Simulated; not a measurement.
# AlSiH (singlet): correlated methods under varied settings at scale of all distances = 0.874, part 2 of 2

Gaussian basis; the settings change from run to run. The steps go on from the part before.

**7. CCSD(T) on UHF/def2-SVP**

The input, in.yaml:

```yaml
crystal:
  periodic: [false, false, false]
  atoms:
    - {symbol: Si, position_ang: [0.000000, 0.000000, 1.836103]}
    - {symbol: Al, position_ang: [0.000000, 0.000000, -0.221121]}
    - {symbol: H, position_ang: [0.000000, 0.000000, -1.614982]}
basis:
  gaussian: {orbitals: def2-SVP}
magnetization: {spin_polarized: true, initial_magnetization: 0}
hamiltonian: {pseudopotentials: {relativity: scalar}}
correlation: {method: ccsd_t, electrons: valence}
output: {forces: true}
```

Command:

```sh
> dft run in.yaml --threads 1 --pin off --events-out ev --progress --plain --max-ram 2393MiB
```

Output, shortened:

```text
Functional definition: HF
  name "HF"
  cite "Fock, Z. Phys. 61, 126 (1930) doi:10.1007/BF01340294"
  parent pbe
[...]
377 factors; integrals over basis functions are off by at most 7.4e-4 eV
[...]
mean field -14478.34983017 eV, -532.0695424806 hartree, gradient 1.7e-6 eV, S^2 1.013623; 17 other end points of the search recorded, 0 dependent functions left out
determinant -14478.34983017 eV, -532.0695424806 hartree, with singles and doubles -14482.27355239 eV, -532.2137366128 hartree
determinant -14477.42389927 eV, -532.0355151479 hartree, with singles and doubles -14481.75295048 eV, -532.1946048453 hartree
determinant -14477.26385116 eV, -532.0296334884 hartree, with singles and doubles -14481.21049020 eV, -532.1746697978 hartree
determinant -14474.97278529 eV, -531.9454383706 hartree, with singles and doubles -14478.56624131 eV, -532.0774954434 hartree
[...]
reference -14478.34983017 eV, -532.0695424806 hartree; 4, 4 occupied and 27, 27 virtual orbitals, 377 factors
second order -3.05819918 eV of doubles, -0.00000000 eV of singles
cycle   1  -3.93349006 eV  change   -2.6e-6 eV  update   1.9e-6
[...]
cycle   4  -3.93349117 eV  change    4.0e-7 eV  update   1.9e-7
perturbative correction -0.17815269 eV, -0.0065469906 hartree
WARN: the results are in doubt because among natural orbitals full CI differs from the method by +0.654 eV
[...]
Total energy: -14482.46147403 eV, -532.2206426055 hartree
Relativity: scalar
Atom 0 at     0.000000     0.000000     1.836103 Å, force     0.000000     0.000000     5.417497 eV/Å
Atom 1 at     0.000000     0.000000    -0.221121 Å, force     0.000000     0.000000    -1.502400 eV/Å
Atom 2 at     0.000000     0.000000    -1.614982 Å, force     0.000000    -0.000000    -3.915097 eV/Å
Dipole moment:    -0.000000    -0.000000    -0.444357 e Å
In doubt: among natural orbitals full CI differs from the method by +0.654 eV
```

Run time: 4.6 s. Hardware: 1 thread of Arm Neoverse V2, shared host.

From the report: ⟨S²⟩ of the determinant 1.014 (pure singlet: 0.00); correlation -4.1116 eV; T1 0.018; largest double amplitude 0.16. The determinant is far from a pure spin state, so its energy mixes those of several spin states (harmless only where they are near-degenerate, as at dissociation). The program marks this result as in doubt; its last lines say why.

**8. BCCD(T) on UHF/6-31++G****

The input, in.yaml:

```yaml
crystal:
  periodic: [false, false, false]
  atoms:
    - {symbol: Si, position_ang: [0.000000, 0.000000, 1.836103]}
    - {symbol: Al, position_ang: [0.000000, 0.000000, -0.221121]}
    - {symbol: H, position_ang: [0.000000, 0.000000, -1.614982]}
basis:
  gaussian: {orbitals: "6-31++G**"}
magnetization: {spin_polarized: true, initial_magnetization: 0}
correlation: {method: bccd_t, electrons: outside_noble_gas, diis_vectors: 4}
```

Launched as before.

Output, shortened:

```text
Functional definition: HF
  name "HF"
  cite "Fock, Z. Phys. 61, 126 (1930) doi:10.1007/BF01340294"
  parent pbe
[...]
425 factors; integrals over basis functions are off by at most 1.2e-3 eV
[...]
mean field -14456.55794528 eV, -531.2687054822 hartree, gradient 1.9e-6 eV, S^2 1.009738; 19 other end points of the search recorded, 0 dependent functions left out
determinant -14456.55794528 eV, -531.2687054822 hartree, with singles and doubles -14460.36868720 eV, -531.4087476648 hartree
determinant -14455.67967857 eV, -531.2364297759 hartree, with singles and doubles -14459.86395246 eV, -531.3901990049 hartree
determinant -14455.45289265 eV, -531.2280955469 hartree, with singles and doubles -14459.30474013 eV, -531.3696483311 hartree
determinant -14453.23430837 eV, -531.1465640786 hartree, with singles and doubles -14456.70013614 eV, -531.2739308997 hartree
determinant -14456.55794528 eV, -531.2687054822 hartree, with singles and doubles -14460.37304951 eV, -531.4089079765 hartree
determinant -14455.67967857 eV, -531.2364297759 hartree, with singles and doubles -14459.86188576 eV, -531.3901230553 hartree
10 core orbitals not correlated: weight in the atoms' cores, before any rotation towards them, 1.000 or more for the frozen orbitals, at most 0.000 for the correlated occupied ones
reference -14456.55794528 eV, -531.2687054822 hartree; 4, 4 occupied and 38, 38 virtual orbitals, 425 factors
second order -2.98111189 eV of doubles, -0.00000000 eV of singles
cycle   1  -3.81062262 eV  change    4.5e-3 eV  update   7.7e-3
[...]
cycle  10  -3.80964378 eV  change   -3.8e-6 eV  update   6.5e-6
perturbative correction -0.18792492 eV, -0.0069061135 hartree
WARN: the results are in doubt because among natural orbitals full CI differs from the method by +0.620 eV
Total energy: -14460.55551399 eV, -531.4156134224 hartree
In doubt: among natural orbitals full CI differs from the method by +0.620 eV
```

Run time: 6.5 s. Hardware: 1 thread of Arm Neoverse V2, shared host.

From the report: ⟨S²⟩ of the determinant 1.010 (pure singlet: 0.00); correlation -3.9976 eV; largest double amplitude 0.16. The determinant is far from a pure spin state, so its energy mixes those of several spin states (harmless only where they are near-degenerate, as at dissociation). Mind the lines of doubt at the end of the log.

**9. CCSD on RHF/aug-cc-pVDZ**

The input, in.yaml:

```yaml
crystal:
  periodic: [false, false, false]
  atoms:
    - {symbol: Si, position_ang: [0.000000, 0.000000, 1.836103]}
    - {symbol: Al, position_ang: [0.000000, 0.000000, -0.221121]}
    - {symbol: H, position_ang: [0.000000, 0.000000, -1.614982]}
basis:
  gaussian: {orbitals: aug-cc-pVDZ}
magnetization: {spin_polarized: false}
correlation: {method: ccsd, electrons: all}
scf: {lower_state_search: light}
output: {forces: true}
```

Same command.

Output, shortened:

```text
Functional definition: HF
  name "HF"
  cite "Fock, Z. Phys. 61, 126 (1930) doi:10.1007/BF01340294"
  parent pbe
[...]
636 factors; integrals over basis functions are off by at most 8.5e-4 eV
[...]
mean field -14456.59040666 eV, -531.2698984157 hartree, gradient 3.0e-6 eV, S^2 0.000000; 6 other end points of the search recorded, 0 dependent functions left out; unrestricted orbitals would lower it
[...]
determinant -14456.59040666 eV, -531.2698984157 hartree, with singles and doubles -14461.47566821 eV, -531.4494284666 hartree
determinant -14453.57802249 eV, -531.1591953395 hartree, with singles and doubles -14459.57989022 eV, -531.3797599101 hartree
determinant -14445.60066960 eV, -530.8660330279 hartree, with no singles and doubles
determinant -14456.59040666 eV, -531.2698984157 hartree, with singles and doubles -14461.46019390 eV, -531.4488597961 hartree
determinant -14453.57802249 eV, -531.1591953395 hartree, with singles and doubles -14459.55362937 eV, -531.3787948418 hartree
reference -14456.59040666 eV, -531.2698984157 hartree; 14, 14 occupied and 49, 49 virtual orbitals, 636 factors
second order -3.91287393 eV of doubles, -0.00000000 eV of singles
cycle   1  -4.87015989 eV  change   -3.7e-4 eV  update   3.8e-3
[...]
cycle  11  -4.87320548 eV  change   -1.3e-6 eV  update   1.5e-6
[...]
Total energy: -14461.46361214 eV, -531.4489854139 hartree
Atom 0 at     0.000000     0.000000     1.836103 Å, force     0.000000    -0.000000     6.065956 eV/Å
Atom 1 at     0.000000     0.000000    -0.221121 Å, force     0.000000     0.000000    -2.129511 eV/Å
Atom 2 at     0.000000     0.000000    -1.614982 Å, force    -0.000000    -0.000000    -3.936444 eV/Å
Dipole moment:    -0.000000     0.000000    -0.431073 e Å
```

Run time: 9.5 s. Hardware: 1 thread of Arm Neoverse V2, shared host.

From the report: correlation -4.8732 eV; T1 0.010; largest double amplitude 0.14.

**10. CCSD on RHF/aug-cc-pVDZ**

in.yaml, as its differences from that of step 9:

```diff
@@ -10,3 +10 @@
 correlation: {method: ccsd, electrons: all}
-scf: {lower_state_search: light}
-output: {forces: true}
```

Launched as before.

Output, shortened:

```text
Functional definition: HF
  name "HF"
  cite "Fock, Z. Phys. 61, 126 (1930) doi:10.1007/BF01340294"
  parent pbe
[...]
636 factors; integrals over basis functions are off by at most 8.5e-4 eV
[...]
mean field -14456.59040666 eV, -531.2698984157 hartree, gradient 3.0e-6 eV, S^2 0.000000; 6 other end points of the search recorded, 0 dependent functions left out; unrestricted orbitals would lower it
[...]
determinant -14456.59040666 eV, -531.2698984157 hartree, with singles and doubles -14461.47566821 eV, -531.4494284666 hartree
determinant -14453.57802249 eV, -531.1591953395 hartree, with singles and doubles -14459.57989022 eV, -531.3797599101 hartree
determinant -14445.60066960 eV, -530.8660330279 hartree, with no singles and doubles
determinant -14456.59040666 eV, -531.2698984157 hartree, with singles and doubles -14461.46019390 eV, -531.4488597961 hartree
determinant -14453.57802249 eV, -531.1591953395 hartree, with singles and doubles -14459.55362937 eV, -531.3787948418 hartree
reference -14456.59040666 eV, -531.2698984157 hartree; 14, 14 occupied and 49, 49 virtual orbitals, 636 factors
second order -3.91287393 eV of doubles, -0.00000000 eV of singles
cycle   1  -4.87015983 eV  change   -3.7e-4 eV  update   3.8e-3
[...]
cycle   9  -4.87320665 eV  change    1.0e-5 eV  update   7.7e-6
Total energy: -14461.46361330 eV, -531.4489854568 hartree
```

It took 4.1 s on 1 thread of Arm Neoverse V2, shared host.

From the report: correlation -4.8732 eV; T1 0.010; largest double amplitude 0.14.

**11. All runs side by side**

 † marks a result that the program doubts.

| level | correlated | functions | energy (eV) | time |
| --- | --- | --- | --- | --- |
| CCSD on UHF/def2-SVPD (beside a point charge) † | outside noble gas | 56 | -14457.2399 | 9 s |
| BCCD on UHF/STO-3G † | outside noble gas | 19 | -14287.8403 | 1.1 s |
| MP2 on RHF/def2-SVPD | valence | 56 | -14455.4697 | 0.18 s |
| BCCD(T) on UHF/STO-3G † | all | 19 | -14288.2409 | 2 s |
| MP2 on UHF/def2-SVPD | outside noble gas | 56 | -14456.0857 | 3.5 s |
| CCSD(T) on UHF/def2-SVP (relativity set) † | valence | 41 | -14482.4615 | 4.6 s |
| BCCD(T) on UHF/6-31++G** † | outside noble gas | 52 | -14460.5555 | 6.5 s |
| CCSD on RHF/aug-cc-pVDZ | all | 63 | -14461.4636 | 9.5 s |
| CCSD on RHF/aug-cc-pVDZ | all | 63 | -14461.4636 | 4.1 s |

**12. Summary of results**

The summary covers parts 1 to 2.

| quantity | value |
| --- | --- |
| runs | 9 |
| quickest | MP2 on RHF/def2-SVPD, 0.18 s |
| slowest | CCSD on RHF/aug-cc-pVDZ, 9.5 s |

**Reading.** Total energies in different bases, with other cores or another treatment of relativity can't be set against each other. CCSD on RHF/aug-cc-pVDZ took 53 times as long as MP2 on RHF/def2-SVPD; the jobs differ in more than the method.
